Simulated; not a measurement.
According to the unnamed program at the PBEsol level (PAW), PtS in the tetragonal phase (P4_2/mmc; Pt on 2c, S on 2e) relaxes to a = 3.475 Å, c = 6.067 Å. Pt has 4 nearest neighbours from 2.31 Å (square planar); S has 4 nearest neighbours from 2.31 Å (tetrahedral). Against the elements it lies at -0.46 eV/atom, with no fitted shifts.

It is gapped at this level: 0.52 eV (direct). The valence maximum lies at M and the conduction minimum at M. HSE06 on the same cell gives 1.85 eV. Gap from PBEsol with spin–orbit coupling: 0.45 eV. The electron mass is 0.82, 1.4, 1.4 mₑ (principal values).

An equation-of-state fit gives a bulk modulus of 137 GPa.

Measured, for comparison: gap (eV) 0.80 [room temperature; as given in M. J. van Setten, M. Giantomassi, X. Gonze et al., Physical review. B. (2017), arXiv:1709.07349] against 0.52 (0.45 with spin–orbit coupling); HSE06 1.85. The calculation is for a static lattice.

The first step of the workflow began from a Materials Project structure, measured or hypothetical; the Crystallography Open Database files this formula in space group No. 131, but the cells were not matched. Whether it is the stable phase at ambient conditions was not checked. The cell was relaxed with PBEsol under the symmetry of its start; its stability against distortions is not shown here. No spin polarisation was allowed. The references are the lowest solids computed at this level, not always the standard phases. Spin–orbit coupling is left out wherever it is not named.

Potentials: the later of the program's two PAW sets.
